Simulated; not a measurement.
**SiNH₃ (singlet): correlated methods under varied settings at distance Si1–H3 = 1.658 Å**

Aim: run SiNH₃ (singlet) at one geometry under a spread of methods and options, and see what each costs and gives.

The runs use an electronic-structure code, Gaussian basis; the settings change from run to run.

27 further runs of the same task are left out: 2 for a known fault of the program, 17 that didn't finish, 8 set aside as unsound or not needed.

**1. The geometry**

The geometry derives from a PBE0/def2-TZVP stationary point (not a proven minimum). One bond is set to the value named and the two fragments are kept rigid.

5 atoms, charge 0, spin multiplicity 1.

Atoms are counted from 1 here; the program's logs count them from 0.

Bond lengths: Si1–N2 1.707 Å, Si1–H3 1.658 Å, N2–H4 1.008 Å, N2–H5 1.008 Å. Angles: N2–Si1–H3 94.1°, Si1–N2–H4 126.3°, Si1–N2–H5 121.7°, H4–N2–H5 112.0°.

**2. CCSD(T) on UHF/cc-pVDZ**

Contents of in.yaml:

```yaml
crystal:
  periodic: [false, false, false]
  atoms:
    - {symbol: Si, position_ang: [0.000000, -0.083903, 0.624157]}
    - {symbol: N, position_ang: [0.000000, 0.046627, -1.077873]}
    - {symbol: H, position_ang: [0.000000, 1.555965, 0.868691]}
    - {symbol: H, position_ang: [0.000000, 0.902419, -1.610504]}
    - {symbol: H, position_ang: [0.000000, -0.768444, -1.671365]}
basis:
  gaussian: {orbitals: cc-pVDZ}
magnetization: {spin_polarized: true, initial_magnetization: 0}
correlation: {method: ccsd_t, electrons: outside_noble_gas}
scf: {lower_state_search: off}
```

Run with:

```sh
> dft run in.yaml --threads 1 --pin off --events-out ev --progress --plain --max-ram 2393MiB
```

Output:

```text
Functional definition: HF
  name "HF"
  cite "Fock, Z. Phys. 61, 126 (1930) doi:10.1007/BF01340294"
  parent pbe
  exchange = exact_x
  correlation = 0
these checks for a lower state are left out or cut short: stability, starts, cluster_reference, orbital_swaps, neighbouring_geometries, increment
450 factors; integrals over basis functions are off by at most 1.4e-3 eV
mean field evaluation 1: about -9389.0355 eV, gradient 1.9e1 eV
mean field evaluation 2: about -9389.0699 eV, gradient 1.9e1 eV
mean field evaluation 4: about -9390.7788 eV, gradient 1.5e0 eV
mean field evaluation 8: about -9390.8010 eV, gradient 4.9e-4 eV
mean field -9390.80104462 eV, -345.1055730761 hartree, gradient 2.7e-6 eV, S^2 0.000000; 0 other end points of the search recorded, 0 dependent functions left out
6 core orbitals not correlated: weight in the atoms' cores, before any rotation towards them, 1.000 or more for the frozen orbitals, at most 0.000 for the correlated occupied ones
reference -9390.80104462 eV, -345.1055730761 hartree; 6, 6 occupied and 35, 35 virtual orbitals, 450 factors
second order -7.10977037 eV of doubles, -0.00000000 eV of singles
cycle   1  -7.59273191 eV  change   -4.8e-1 eV  update   8.1e-2
cycle   2  -7.86583854 eV  change   -2.7e-1 eV  update   2.9e-2
cycle   3  -7.93709106 eV  change   -7.1e-2 eV  update   1.6e-2
cycle   4  -7.93328007 eV  change    3.8e-3 eV  update   4.6e-3
cycle   5  -7.93330781 eV  change   -2.8e-5 eV  update   1.9e-3
cycle   6  -7.93296406 eV  change    3.4e-4 eV  update   6.2e-4
cycle   7  -7.93289011 eV  change    7.4e-5 eV  update   1.7e-4
cycle   8  -7.93292644 eV  change   -3.6e-5 eV  update   5.5e-5
cycle   9  -7.93292591 eV  change    5.3e-7 eV  update   1.8e-5
cycle  10  -7.93292467 eV  change    1.2e-6 eV  update   5.4e-6
perturbative correction -0.22418133 eV, -0.0082385121 hartree
Total energy: -9398.95815062 eV, -345.4053411926 hartree
Checks for a lower state left out: stability, starts, cluster_reference, orbital_swaps, neighbouring_geometries, increment
```

Wall time 1 s (1 thread of Arm Neoverse V1, shared host).

From the report: ⟨S²⟩ of the determinant 0.000 (pure singlet: 0.00); correlation -8.1571 eV; T1 0.018; largest double amplitude 0.07.

**3. MRCISD+Q(2,5)/STO-3G**

in.yaml, as its differences from that of step 2:

```diff
@@ -9,5 +9,4 @@
 basis:
-  gaussian: {orbitals: cc-pVDZ}
-magnetization: {spin_polarized: true, initial_magnetization: 0}
-correlation: {method: ccsd_t, electrons: outside_noble_gas}
-scf: {lower_state_search: off}
+  gaussian: {orbitals: STO-3G}
+correlation: {method: fic_mrcisd_q, electrons: outside_noble_gas, active_space: {window: {electrons: 2, orbitals: 5}}}
+accuracy: high
```

The command is unchanged.

Output:

```text
Functional definition: HF
  name "HF"
  cite "Fock, Z. Phys. 61, 126 (1930) doi:10.1007/BF01340294"
  parent pbe
  exchange = exact_x
  correlation = 0
289 factors; integrals over basis functions are off by at most 1.5e-8 eV
mean field evaluation 1: about -9279.2271 eV, gradient 1.3e1 eV
mean field evaluation 2: about -9279.2743 eV, gradient 1.3e1 eV
mean field evaluation 4: about -9279.8817 eV, gradient 1.1e0 eV
mean field evaluation 8: about -9279.8879 eV, gradient 1.5e-2 eV
mean field -9279.88789850 eV, -341.0295901360 hartree, gradient 6.1e-8 eV, S^2 0.000000; 0 other end points of the search recorded, 0 dependent functions left out
reference -9279.88789850 eV, -341.0295901360 hartree; 12, 12 occupied and 5, 5 virtual orbitals, 289 factors
state -9280.49525180 eV, -341.0519099579 hartree
contracted CI cycle   1: correlation 0.00000000 eV, 0.0000000000 hartree, residual 1.09e1 eV
contracted CI cycle   2: correlation -2.16113425 eV, -0.0794202189 hartree, residual 2.61e0 eV
contracted CI cycle   3: correlation -2.35672720 eV, -0.0866081272 hartree, residual 9.17e-1 eV
contracted CI cycle   4: correlation -2.37906721 eV, -0.0874291075 hartree, residual 2.85e-1 eV
contracted CI cycle   5: correlation -2.38155882 eV, -0.0875206725 hartree, residual 8.68e-2 eV
contracted CI cycle   6: correlation -2.38175387 eV, -0.0875278402 hartree, residual 2.97e-2 eV
contracted CI cycle   7: correlation -2.38177515 eV, -0.0875286223 hartree, residual 9.14e-3 eV
contracted CI cycle   8: correlation -2.38177677 eV, -0.0875286817 hartree, residual 3.26e-3 eV
contracted CI cycle   9: correlation -2.38177694 eV, -0.0875286881 hartree, residual 8.92e-4 eV
contracted CI cycle  10: correlation -2.38177696 eV, -0.0875286888 hartree, residual 2.48e-4 eV
contracted CI cycle  11: correlation -2.38177696 eV, -0.0875286888 hartree, residual 8.33e-5 eV
contracted CI cycle  12: correlation -2.38177696 eV, -0.0875286888 hartree, residual 2.96e-5 eV
contracted CI cycle  13: correlation -2.38177696 eV, -0.0875286888 hartree, residual 8.85e-6 eV
contracted CI cycle  14: correlation -2.38177696 eV, -0.0875286888 hartree, residual 2.40e-6 eV
state -9280.49525180 eV, -341.0519099579 hartree; corrected -9283.03212483 eV, -341.1451383222 hartree
state -9280.33723216 eV, -341.0461028433 hartree
contracted CI cycle   1: correlation 0.00000000 eV, 0.0000000000 hartree, residual 1.05e1 eV
contracted CI cycle   2: correlation -2.23817321 eV, -0.0822513483 hartree, residual 3.04e0 eV
contracted CI cycle   3: correlation -2.48175870 eV, -0.0912029502 hartree, residual 9.71e-1 eV
contracted CI cycle   4: correlation -2.50782051 eV, -0.0921607040 hartree, residual 3.35e-1 eV
contracted CI cycle   5: correlation -2.51058847 eV, -0.0922624246 hartree, residual 1.40e-1 eV
contracted CI cycle   6: correlation -2.51106044 eV, -0.0922797689 hartree, residual 5.58e-2 eV
contracted CI cycle   7: correlation -2.51113338 eV, -0.0922824496 hartree, residual 1.66e-2 eV
contracted CI cycle   8: correlation -2.51113981 eV, -0.0922826859 hartree, residual 6.11e-3 eV
contracted CI cycle   9: correlation -2.51114047 eV, -0.0922827101 hartree, residual 2.32e-3 eV
contracted CI cycle  10: correlation -2.51114058 eV, -0.0922827141 hartree, residual 7.38e-4 eV
contracted CI cycle  11: correlation -2.51114059 eV, -0.0922827146 hartree, residual 2.85e-4 eV
contracted CI cycle  12: correlation -2.51114059 eV, -0.0922827147 hartree, residual 1.02e-4 eV
contracted CI cycle  13: correlation -2.51114059 eV, -0.0922827147 hartree, residual 3.10e-5 eV
contracted CI cycle  14: correlation -2.51114059 eV, -0.0922827147 hartree, residual 9.13e-6 eV
contracted CI cycle  15: correlation -2.51114059 eV, -0.0922827147 hartree, residual 2.93e-6 eV
state -9280.33723216 eV, -341.0461028433 hartree; corrected -9283.04089394 eV, -341.1454605811 hartree
state -9280.33723216 eV, -341.0461028433 hartree; corrected -9283.04089394 eV, -341.1454605811 hartree
WARN: 2 active orbitals are nearly empty or full. The corrections depend on them more than the energy does, and are more stable in an active space without them
WARN: the results are in doubt because another end's mean lies 0.158 eV lower, and its corrected mean 0.009 eV higher
Total energy: -9283.04089394 eV, -341.1454605811 hartree
In doubt: another end's mean lies 0.158 eV lower, and its corrected mean 0.009 eV higher
```

It took 1 s on 1 thread of Arm Neoverse V1, shared host.

From the report: 17 determinants; active occupations 1.98, 0.02, 0.00, 0.00, 0.00. The program marks this result as in doubt; its last lines say why.

**4. MRCISD+Q(12,7)/6-31G**

in.yaml, as its differences from that of step 3:

```diff
@@ -9,4 +9,3 @@
 basis:
-  gaussian: {orbitals: STO-3G}
-correlation: {method: fic_mrcisd_q, electrons: outside_noble_gas, active_space: {window: {electrons: 2, orbitals: 5}}}
-accuracy: high
+  gaussian: {orbitals: 6-31G}
+correlation: {method: fic_mrcisd_q, electrons: outside_noble_gas, active_space: {window: {electrons: 12, orbitals: 7}}}
```

Same command.

Output:

```text
Functional definition: HF
  name "HF"
  cite "Fock, Z. Phys. 61, 126 (1930) doi:10.1007/BF01340294"
  parent pbe
  exchange = exact_x
  correlation = 0
368 factors; integrals over basis functions are off by at most 2.4e-4 eV
mean field evaluation 1: about -9387.5016 eV, gradient 2.6e1 eV
mean field evaluation 2: about -9387.5036 eV, gradient 2.6e1 eV
mean field evaluation 4: about -9388.9597 eV, gradient 1.7e0 eV
mean field evaluation 8: about -9388.9720 eV, gradient 3.9e-4 eV
mean field -9388.97201887 eV, -345.0383576197 hartree, gradient 1.5e-6 eV, S^2 0.000000; 0 other end points of the search recorded, 0 dependent functions left out
reference -9388.97201887 eV, -345.0383576197 hartree; 12, 12 occupied and 16, 16 virtual orbitals, 368 factors
state -9389.47017294 eV, -345.0566644441 hartree
contracted CI cycle   1: correlation 0.00000000 eV, 0.0000000000 hartree, residual 1.73e1 eV
contracted CI cycle   2: correlation -3.92418098 eV, -0.1442109913 hartree, residual 3.39e0 eV
contracted CI cycle   3: correlation -4.15358806 eV, -0.1526415459 hartree, residual 1.04e0 eV
contracted CI cycle   4: correlation -4.17340255 eV, -0.1533697150 hartree, residual 3.35e-1 eV
contracted CI cycle   5: correlation -4.17564135 eV, -0.1534519891 hartree, residual 1.20e-1 eV
contracted CI cycle   6: correlation -4.17591946 eV, -0.1534622096 hartree, residual 4.24e-2 eV
contracted CI cycle   7: correlation -4.17595457 eV, -0.1534634997 hartree, residual 1.16e-2 eV
contracted CI cycle   8: correlation -4.17595730 eV, -0.1534636003 hartree, residual 3.65e-3 eV
contracted CI cycle   9: correlation -4.17595758 eV, -0.1534636106 hartree, residual 1.10e-3 eV
contracted CI cycle  10: correlation -4.17595761 eV, -0.1534636115 hartree, residual 3.52e-4 eV
state -9389.47017294 eV, -345.0566644441 hartree; corrected -9393.97412165 eV, -345.2221815062 hartree
state -9389.40172249 eV, -345.0541489364 hartree
contracted CI cycle   1: correlation 0.00000000 eV, 0.0000000000 hartree, residual 1.71e1 eV
contracted CI cycle   2: correlation -3.80264932 eV, -0.1397447851 hartree, residual 4.80e0 eV
contracted CI cycle   3: correlation -4.18185698 eV, -0.1536804093 hartree, residual 1.38e0 eV
contracted CI cycle   4: correlation -4.21722271 eV, -0.1549800760 hartree, residual 3.49e-1 eV
contracted CI cycle   5: correlation -4.21953200 eV, -0.1550649408 hartree, residual 9.65e-2 eV
contracted CI cycle   6: correlation -4.21969650 eV, -0.1550709861 hartree, residual 3.25e-2 eV
contracted CI cycle   7: correlation -4.21971812 eV, -0.1550717806 hartree, residual 1.08e-2 eV
contracted CI cycle   8: correlation -4.21972041 eV, -0.1550718647 hartree, residual 3.27e-3 eV
contracted CI cycle   9: correlation -4.21972062 eV, -0.1550718726 hartree, residual 1.04e-3 eV
state -9389.40172249 eV, -345.0541489364 hartree; corrected -9393.95391589 eV, -345.2214389583 hartree
state -9389.47017294 eV, -345.0566644441 hartree; corrected -9393.97412165 eV, -345.2221815062 hartree
1 active orbitals were swapped for others, from the solution at -9389.40171866 eV, -345.0541487957 hartree to that at -9389.47016219 eV, -345.0566640491 hartree; typed "places" are swapped only where nearly empty or full, and so, without "given_window_search", are "orbital_numbers", "shells" and a window whose orbitals a file names under [Active]
1 active orbitals were swapped for others, from the solution at -9389.46275229 eV, -345.0563917401 hartree to that at -9389.47016219 eV, -345.0566640491 hartree; typed "places" are swapped only where nearly empty or full, and so, without "given_window_search", are "orbital_numbers", "shells" and a window whose orbitals a file names under [Active]
Total energy: -9393.97412165 eV, -345.2221815062 hartree
```

It took 1.8 s on 1 thread of Arm Neoverse V1, shared host.

From the report: 37 determinants; active occupations 2.00, 2.00, 2.00, 2.00, 2.00, 1.97, 0.04.

(Continued in part 2 of 2.)
